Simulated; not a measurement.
**AlH₂O (doublet): one geometry, many settings**

Aim: run AlH₂O (doublet) at one geometry under a spread of methods and options, and see what each costs and gives.

Program: an electronic-structure code, Gaussian basis. Level of theory: the settings change from run to run. These are calculated values, not measurements.

36 further runs of the same task are left out: 16 for a known fault of the program, 7 that didn't finish, 13 set aside as unsound or not needed.

## 1. What is computed

The geometry is a PBE0/def2-TZVP stationary point (not a proven minimum).

4 atoms, charge 0, spin multiplicity 2.

Atoms are counted from 1 here; the program's logs count them from 0.

Bond lengths: Al1–O2 1.700 Å, Al1–H3 1.613 Å, O2–H4 0.957 Å. Angles: O2–Al1–H3 118.4°, Al1–O2–H4 124.9°.

As a file:

| atom | x (Å) | y (Å) | z (Å) |
| --- | --- | --- | --- |
| Al1 | 0.0000 | -0.0790 | 0.6344 |
| O2 | 0.0000 | 0.0002 | -1.0633 |
| H3 | 0.0000 | 1.3020 | 1.4673 |
| H4 | 0.0000 | 0.8101 | -1.5729 |

## 2. HF/STO-3G

File in.yaml:

```yaml
crystal:
  periodic: [false, false, false]
  atoms:
    - {symbol: Al, position_ang: [0.000000, -0.079020, 0.634433]}
    - {symbol: O, position_ang: [0.000000, 0.000201, -1.063260]}
    - {symbol: H, position_ang: [0.000000, 1.302005, 1.467317]}
    - {symbol: H, position_ang: [0.000000, 0.810086, -1.572931]}
basis:
  gaussian: {orbitals: STO-3G}
magnetization: {spin_polarized: false, initial_magnetization: 1}
hamiltonian: {xc: hf}
output: {forces: true, orbitals: {seedname: orbitals}}
```

Launch:

```console
> dft run in.yaml --threads 1 --pin off --events-out ev --progress --plain --max-ram 2393MiB
```

Log:

```text
Functional definition: HF
  name "HF"
  cite "Fock, Z. Phys. 61, 126 (1930) doi:10.1007/BF01340294"
  parent pbe
  exchange = exact_x
  correlation = 0
189 factors; integrals over basis functions are off by at most 4.0e-5 eV
mean field evaluation 1: about -8540.7792 eV, gradient 2.3e1 eV
mean field evaluation 2: about -8540.8103 eV, gradient 2.3e1 eV
mean field evaluation 4: about -8543.2058 eV, gradient 1.5e0 eV
mean field evaluation 8: about -8543.2479 eV, gradient 1.5e-3 eV
mean field -8543.24788857 eV, -313.9585690837 hartree, gradient 1.2e-5 eV, S^2 0.750000; 0 other end points of the search recorded, 0 dependent functions left out
the calculation of the forces begins
reference -8543.24788857 eV, -313.9585690837 hartree; 12, 11 occupied and 4, 5 virtual orbitals, 189 factors
Total energy: -8543.24788857 eV, -313.9585690837 hartree
Atom 0 at     0.000000    -0.079020     0.634433 Å, force     0.000000     1.956869     0.188010 eV/Å
Atom 1 at     0.000000     0.000201    -1.063260 Å, force    -0.000000    -2.019321     1.487295 eV/Å
Atom 2 at     0.000000     1.302005     1.467317 Å, force    -0.000000    -1.759178    -1.395152 eV/Å
Atom 3 at     0.000000     0.810086    -1.572931 Å, force     0.000000     1.821630    -0.280153 eV/Å
Dipole moment:    -0.000000    -0.130658     0.215758 e Å
```

Wall time 0.19 s (1 thread of AMD EPYC, shared host).

## 3. CISD/6-31G

in.yaml, as its differences from that of step 2:

```diff
@@ -8,5 +8,5 @@
 basis:
-  gaussian: {orbitals: STO-3G}
+  gaussian: {orbitals: 6-31G}
 magnetization: {spin_polarized: false, initial_magnetization: 1}
-hamiltonian: {xc: hf}
-output: {forces: true, orbitals: {seedname: orbitals}}
+correlation: {active_space: {ras: {orbitals: [5, 1, 14], electrons: 11, max_holes: 2, max_particles: 2}, fixed_orbitals: true}}
+output: {forces: true}
```

The command is unchanged.

Log, cut to the lines that bear on the results:

```text
Functional definition: HF
  name "HF"
  cite "Fock, Z. Phys. 61, 126 (1930) doi:10.1007/BF01340294"
  parent pbe
[...]
278 factors; integrals over basis functions are off by at most 2.8e-4 eV
[...]
mean field -8650.17185780 eV, -317.8879524770 hartree, gradient 2.9e-6 eV, S^2 0.750000; 0 other end points of the search recorded, 0 dependent functions left out
reference -8650.17185780 eV, -317.8879524770 hartree; 12, 11 occupied and 14, 15 virtual orbitals, 278 factors
state -8654.35077022 eV, -318.0415246760 hartree
[...]
Total energy: -8654.35077022 eV, -318.0415246760 hartree
Atom 0 at     0.000000    -0.079020     0.634433 Å, force     0.000000    -0.769002     1.523360 eV/Å
Atom 1 at     0.000000     0.000201    -1.063260 Å, force    -0.000000     0.209704    -0.892613 eV/Å
Atom 2 at     0.000000     1.302005     1.467317 Å, force    -0.000000     0.340898     0.157226 eV/Å
Atom 3 at     0.000000     0.810086    -1.572931 Å, force     0.000000     0.218400    -0.787974 eV/Å
Dipole moment:     0.000000     0.233908     0.108120 e Å
```

It took 1.1 s on 1 thread of AMD EPYC, shared host.

From the report: 7,289 determinants.

## 4. MP2 on UHF/cc-pVDZ

File in.yaml:

```yaml
crystal:
  periodic: [false, false, false]
  atoms:
    - {symbol: Al, position_ang: [0.000000, -0.079020, 0.634433]}
    - {symbol: O, position_ang: [0.000000, 0.000201, -1.063260]}
    - {symbol: H, position_ang: [0.000000, 1.302005, 1.467317]}
    - {symbol: H, position_ang: [0.000000, 0.810086, -1.572931]}
basis:
  gaussian: {orbitals: cc-pVDZ}
magnetization: {spin_polarized: true, initial_magnetization: 1}
correlation: {method: mp2, electrons: valence}
```

Launched as before.

Log:

```text
Functional definition: HF
  name "HF"
  cite "Fock, Z. Phys. 61, 126 (1930) doi:10.1007/BF01340294"
  parent pbe
  exchange = exact_x
  correlation = 0
395 factors; integrals over basis functions are off by at most 1.4e-3 eV
mean field evaluation 1: about -8648.8400 eV, gradient 2.6e1 eV
mean field evaluation 2: about -8648.8701 eV, gradient 2.6e1 eV
mean field evaluation 4: about -8651.9266 eV, gradient 2.0e0 eV
mean field evaluation 8: about -8652.0268 eV, gradient 3.3e-1 eV
mean field evaluation 16: about -8652.0306 eV, gradient 2.9e-6 eV
mean field -8652.03064542 eV, -317.9562616620 hartree, gradient 2.9e-6 eV, S^2 0.755954; 0 other end points of the search recorded, 0 dependent functions left out
6 core orbitals not correlated: weight in the atoms' cores, before any rotation towards them, 1.000 or more for the frozen orbitals, at most 0.000 for the correlated occupied ones
reference -8652.03064542 eV, -317.9562616620 hartree; 6, 5 occupied and 30, 31 virtual orbitals, 395 factors
second order -6.51889707 eV of doubles, -0.00000000 eV of singles
Total energy: -8658.54954249 eV, -318.1958267107 hartree
```

Run time: 0.31 s. Hardware: 1 thread of AMD EPYC, shared host.

From the report: ⟨S²⟩ of the determinant 0.756 (pure doublet: 0.75).

## 5. CASSCF(3,7)/cc-pVDZ

in.yaml, as its differences from that of step 4:

```diff
@@ -9,3 +9,5 @@
   gaussian: {orbitals: cc-pVDZ}
-magnetization: {spin_polarized: true, initial_magnetization: 1}
-correlation: {method: mp2, electrons: valence}
+magnetization: {spin_polarized: false, initial_magnetization: 1}
+hamiltonian: {pseudopotentials: {relativity: none}}
+correlation: {active_space: {window: {electrons: 3, orbitals: 7}}}
+output: {forces: true}
```

Same command.

Log, cut to the lines that bear on the results:

```text
Functional definition: HF
  name "HF"
  cite "Fock, Z. Phys. 61, 126 (1930) doi:10.1007/BF01340294"
  parent pbe
[...]
395 factors; integrals over basis functions are off by at most 1.4e-3 eV
[...]
mean field -8651.99904406 eV, -317.9551003338 hartree, gradient 1.1e-6 eV, S^2 0.750000; 0 other end points of the search recorded, 0 dependent functions left out
reference -8651.99904406 eV, -317.9551003338 hartree; 12, 11 occupied and 30, 31 virtual orbitals, 395 factors
state -8652.89715366 eV, -317.9881052525 hartree
the orbitals are reached from a further start. From the first start the search ends at -8652.77617703 eV, -317.9836594435 hartree
[...]
Total energy: -8652.89715366 eV, -317.9881052525 hartree
Atom 0 at     0.000000    -0.079020     0.634433 Å, force    -0.000000    -0.022279     0.738298 eV/Å
Atom 1 at     0.000000     0.000201    -1.063260 Å, force     0.000000     0.733337    -1.011876 eV/Å
Atom 2 at     0.000000     1.302005     1.467317 Å, force     0.000000    -0.059658    -0.040390 eV/Å
Atom 3 at     0.000000     0.810086    -1.572931 Å, force     0.000000    -0.651401     0.313968 eV/Å
Dipole moment:     0.000000     0.173673     0.050485 e Å
```

Wall time 11 s (1 thread of AMD EPYC, shared host).

From the report: 147 determinants; active occupations 1.96, 1.00, 0.02, 0.01, 0.01, 0.01, 0.00.

## 6. BCCD/cc-pVDZ

File in.yaml:

```yaml
crystal:
  periodic: [false, false, false]
  atoms:
    - {symbol: Al, position_ang: [0.000000, -0.079020, 0.634433]}
    - {symbol: O, position_ang: [0.000000, 0.000201, -1.063260]}
    - {symbol: H, position_ang: [0.000000, 1.302005, 1.467317]}
    - {symbol: H, position_ang: [0.000000, 0.810086, -1.572931]}
basis:
  gaussian: {orbitals: cc-pVDZ}
magnetization: {spin_polarized: true, initial_magnetization: 1}
hamiltonian: {xc: {name: PBE}}
correlation: {method: bccd, electrons: valence}
```

Launched as before.

Log, cut to the lines that bear on the results:

```text
Functional definition: PBE
  name "PBE"
  cite "Perdew, Burke & Ernzerhof, Phys. Rev. Lett. 77, 3865 (1996) doi:10.1103/PhysRevLett.77.3865"
  parent pbe
[...]
395 factors; integrals over basis functions are off by at most 1.4e-3 eV
[...]
mean field -8670.24333947 eV, -318.6255658234 hartree, gradient 3.6e-6 eV, S^2 0.752472; 0 other end points of the search recorded, 0 dependent functions left out
6 core orbitals not correlated: weight in the atoms' cores, before any rotation towards them, 1.000 or more for the frozen orbitals, at most 0.000 for the correlated occupied ones
reference -8651.47139735 eV, -317.9357096745 hartree; 6, 5 occupied and 30, 31 virtual orbitals, 395 factors
second order -6.95465328 eV of doubles, -0.34741361 eV of singles
cycle   1  -7.11841920 eV  change    1.7e-1 eV  update   8.8e-2
[...]
cycle  10  -7.39413001 eV  change    1.2e-5 eV  update   1.2e-5
Total energy: -8658.86552736 eV, -318.2074389405 hartree
```

Wall time 2.3 s (1 thread of AMD EPYC, shared host).

From the report: ⟨S²⟩ of the determinant 0.752 (pure doublet: 0.75); correlation -7.3941 eV; largest double amplitude 0.04.

## 7. CISDT/STO-3G

in.yaml, as its differences from that of step 6:

```diff
@@ -8,5 +8,4 @@
 basis:
-  gaussian: {orbitals: cc-pVDZ}
-magnetization: {spin_polarized: true, initial_magnetization: 1}
-hamiltonian: {xc: {name: PBE}}
-correlation: {method: bccd, electrons: valence}
+  gaussian: {orbitals: STO-3G}
+magnetization: {spin_polarized: false, initial_magnetization: 1}
+correlation: {active_space: {ras: {orbitals: [5, 1, 4], electrons: 11, max_holes: 3, max_particles: 3}, fixed_orbitals: true}}
```

Launched as before.

Log:

```text
Functional definition: HF
  name "HF"
  cite "Fock, Z. Phys. 61, 126 (1930) doi:10.1007/BF01340294"
  parent pbe
  exchange = exact_x
  correlation = 0
189 factors; integrals over basis functions are off by at most 4.0e-5 eV
mean field evaluation 1: about -8540.7792 eV, gradient 2.3e1 eV
mean field evaluation 2: about -8540.8103 eV, gradient 2.3e1 eV
mean field evaluation 4: about -8543.2058 eV, gradient 1.5e0 eV
mean field evaluation 8: about -8543.2479 eV, gradient 1.5e-3 eV
mean field -8543.24788857 eV, -313.9585690837 hartree, gradient 2.9e-6 eV, S^2 0.750000; 0 other end points of the search recorded, 0 dependent functions left out
reference -8543.24788857 eV, -313.9585690837 hartree; 12, 11 occupied and 4, 5 virtual orbitals, 189 factors
state -8545.32750453 eV, -314.0349935603 hartree
Total energy: -8545.32750453 eV, -314.0349935603 hartree
```

Wall time 0.33 s (1 thread of AMD EPYC, shared host).

From the report: 3,714 determinants.

## 8. CASSCF(1,4)/cc-pVDZ

in.yaml, as its differences from that of step 7:

```diff
@@ -8,4 +8,5 @@
 basis:
-  gaussian: {orbitals: STO-3G}
+  gaussian: {orbitals: cc-pVDZ, point_charges: [{charge: -1.00, position_ang: [2.810, 0.033, 0.990]}]}
 magnetization: {spin_polarized: false, initial_magnetization: 1}
-correlation: {active_space: {ras: {orbitals: [5, 1, 4], electrons: 11, max_holes: 3, max_particles: 3}, fixed_orbitals: true}}
+correlation: {active_space: {window: {electrons: 1, orbitals: 4}, states: [{multiplicity: 2, weights: [0.5, 1, 1, 1]}], root: 1}}
+accuracy: high
```

The command is unchanged.

Log:

```text
Functional definition: HF
  name "HF"
  cite "Fock, Z. Phys. 61, 126 (1930) doi:10.1007/BF01340294"
  parent pbe
  exchange = exact_x
  correlation = 0
860 factors; integrals over basis functions are off by at most 3.8e-9 eV
mean field evaluation 1: about -8649.8705 eV, gradient 3.6e1 eV
mean field evaluation 2: about -8649.9002 eV, gradient 3.6e1 eV
mean field evaluation 4: about -8653.0120 eV, gradient 1.9e0 eV
mean field evaluation 8: about -8653.0767 eV, gradient 1.0e-1 eV
mean field evaluation 16: about -8653.0769 eV, gradient 2.9e-8 eV
mean field -8653.07694703 eV, -317.9947125372 hartree, gradient 3.0e-8 eV, S^2 0.750000; 0 other end points of the search recorded, 0 dependent functions left out
reference -8653.07694703 eV, -317.9947125372 hartree; 12, 11 occupied and 30, 31 virtual orbitals, 860 factors
state -8652.94668327 eV, -317.9899254323 hartree
state -8649.12512483 eV, -317.8494857498 hartree
state -8647.55708977 eV, -317.7918615242 hartree
state -8645.57100082 eV, -317.7188741016 hartree
Total energy: -8649.12512483 eV, -317.8494857498 hartree
```

Wall time 1.8 s (1 thread of AMD EPYC, shared host).

From the report: 4 determinants; active occupations (of the averaged states) 0.29, 0.29, 0.29, 0.14.

## 9. CISD/def2-mTZVP

File in.yaml:

```yaml
crystal:
  periodic: [false, false, false]
  atoms:
    - {symbol: Al, position_ang: [0.000000, -0.079020, 0.634433]}
    - {symbol: O, position_ang: [0.000000, 0.000201, -1.063260]}
    - {symbol: H, position_ang: [0.000000, 1.302005, 1.467317]}
    - {symbol: H, position_ang: [0.000000, 0.810086, -1.572931]}
basis:
  gaussian: {orbitals: def2-mTZVP}
magnetization: {spin_polarized: false, initial_magnetization: 1}
correlation: {active_space: {ras: {orbitals: [5, 1, 40], electrons: 11, max_holes: 2, max_particles: 2}, fixed_orbitals: true}}
```

The command is unchanged.

Log:

```text
Functional definition: HF
  name "HF"
  cite "Fock, Z. Phys. 61, 126 (1930) doi:10.1007/BF01340294"
  parent pbe
  exchange = exact_x
  correlation = 0
476 factors; integrals over basis functions are off by at most 1.0e-3 eV
mean field evaluation 1: about -8649.3929 eV, gradient 4.0e1 eV
mean field evaluation 2: about -8649.4181 eV, gradient 4.0e1 eV
mean field evaluation 4: about -8652.7925 eV, gradient 2.1e0 eV
mean field evaluation 8: about -8652.8556 eV, gradient 4.8e-1 eV
mean field evaluation 16: about -8652.8598 eV, gradient 2.2e-6 eV
mean field -8652.85980923 eV, -317.9867328703 hartree, gradient 2.2e-6 eV, S^2 0.750000; 0 other end points of the search recorded, 0 dependent functions left out
reference -8652.85980923 eV, -317.9867328703 hartree; 12, 11 occupied and 40, 41 virtual orbitals, 476 factors
state -8659.38816211 eV, -318.2266454134 hartree
Total energy: -8659.38816211 eV, -318.2266454134 hartree
```

It took 3.4 s on 1 thread of AMD EPYC, shared host.

From the report: 56,118 determinants.

## 10. CCSDTQ on UHF/STO-3G

File in.yaml:

```yaml
crystal:
  periodic: [false, false, false]
  atoms:
    - {symbol: Al, position_ang: [0.000000, -0.079020, 0.634433]}
    - {symbol: O, position_ang: [0.000000, 0.000201, -1.063260]}
    - {symbol: H, position_ang: [0.000000, 1.302005, 1.467317]}
    - {symbol: H, position_ang: [0.000000, 0.810086, -1.572931]}
basis:
  gaussian: {orbitals: STO-3G, fitting: {mean_field: def2-universal-jkfit}}
magnetization: {spin_polarized: true, initial_magnetization: 1}
correlation: {method: ccsdtq, electrons: valence, diis_vectors: 1}
```

Same command.

Log, cut to the lines that bear on the results:

```text
Functional definition: HF
  name "HF"
  cite "Fock, Z. Phys. 61, 126 (1930) doi:10.1007/BF01340294"
  parent pbe
[...]
241 factors; integrals over basis functions are off by at most 7.0e-3 eV
[...]
mean field -8543.29828117 eV, -313.9604209775 hartree, gradient 1.1e-6 eV, S^2 0.758254; 0 other end points of the search recorded, 0 dependent functions left out
6 core orbitals not correlated: weight in the atoms' cores, before any rotation towards them, 1.000 or more for the frozen orbitals, at most 0.000 for the correlated occupied ones
reference -8543.29828117 eV, -313.9604209775 hartree; 6, 5 occupied and 4, 5 virtual orbitals, 241 factors
second order -1.51128219 eV of doubles, -0.00000000 eV of singles
cycle   1  -1.76855102 eV  change   -2.6e-1 eV  update   7.9e-2
[...]
cycle  41  -2.09865315 eV  change   -1.7e-7 eV  update   8.9e-7
Total energy: -8545.39693432 eV, -314.0375450581 hartree
```

It took 36 s on 1 thread of AMD EPYC, shared host; peak memory 0.28 GiB.

From the report: ⟨S²⟩ of the determinant 0.758 (pure doublet: 0.75); correlation -2.0987 eV; T1 0.020; largest double amplitude 0.06.

## 11. All runs side by side

Where basis and cores are those of an earlier UCCSDT(Q)/cc-pVDZ run (-8659.1436 eV), and the state is the same kind, the miss against it is given.

| level | correlated | functions | energy (eV) | from UCCSDT(Q) (meV) | time |
| --- | --- | --- | --- | --- | --- |
| HF/STO-3G |  | 16 | -8543.2479 |  | 0.19 s |
| CISD/6-31G | outside noble gas | 26 | -8654.3508 |  | 1.1 s |
| MP2 on UHF/cc-pVDZ | valence | 42 | -8658.5495 | 594.0 | 0.31 s |
| CASSCF(3,7)/cc-pVDZ |  | 42 | -8652.8972 |  | 11 s |
| BCCD/cc-pVDZ (on PBE orbitals) | valence | 42 | -8658.8655 | 278.0 | 2.3 s |
| CISDT/STO-3G | outside noble gas | 16 | -8545.3275 |  | 0.33 s |
| CASSCF(1,4)/cc-pVDZ (excited root 1 of an average, beside a point charge) |  | 42 | -8649.1251 |  | 1.8 s |
| CISD/def2-mTZVP | valence | 52 | -8659.3882 |  | 3.4 s |
| CCSDTQ on UHF/STO-3G | valence | 16 | -8545.3969 |  | 36 s |

## 12. Summary of results

| quantity | value |
| --- | --- |
| runs | 9 |
| quickest | HF/STO-3G, 0.19 s |
| slowest | CCSDTQ on UHF/STO-3G, 36 s |

What this shows: Total energies in different bases, with other cores or another treatment of relativity can't be set against each other. CCSDTQ on UHF/STO-3G took 187 times as long as HF/STO-3G; the jobs differ in more than the method. Among the correlated runs with a miss given, it spans +278 to +594 meV. Cores frozen from Kohn-Sham orbitals shift the total energy.
